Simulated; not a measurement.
With HSE06 in a plane-wave PAW code, BaF2 in the fluorite structure (Fm-3m) relaxes to a = 6.207 Å. Ba has 8 nearest neighbours from 2.69 Å (cubic); F has 4 nearest neighbours from 2.69 Å (tetrahedral).

It is gapped at this level: 8.74 eV (indirect). The valence maximum lies on the K–Γ line, 39 % of the way from K and the conduction minimum at Γ. Gap from HSE06 with spin–orbit coupling: 8.72 eV (at the special points and the edges found without it).

The bulk modulus is 57.5 GPa. Bader charges are Ba +1.74, F -0.87 e.

Measured, for comparison: gap (eV) 10.50 [temperature not stated; as given in Andrés Aguado, Andrés Ayuela, José M. López et al., Journal of the Physical Society of Japan (1999), arXiv:cond-mat/9901145] against 8.74 (8.72 with spin–orbit coupling); B₀ (GPa) 57.0 [temperature not stated; as given in On the Morphology of Group II Metal Fluoride Nanocrystals at Finite Temperature and Partial Pressure of HF, PMC6154342] against 57.5. The calculation is for a static lattice.

The HSE06 relaxation kept the symmetry of its start. The hybrid was solved on a coarse mesh, the path and, where they were found, the r²SCAN edge points; its band edges are the extreme levels among these. Spin–orbit coupling is left out wherever it is not named.

Potentials: the later of the program's two PAW sets.
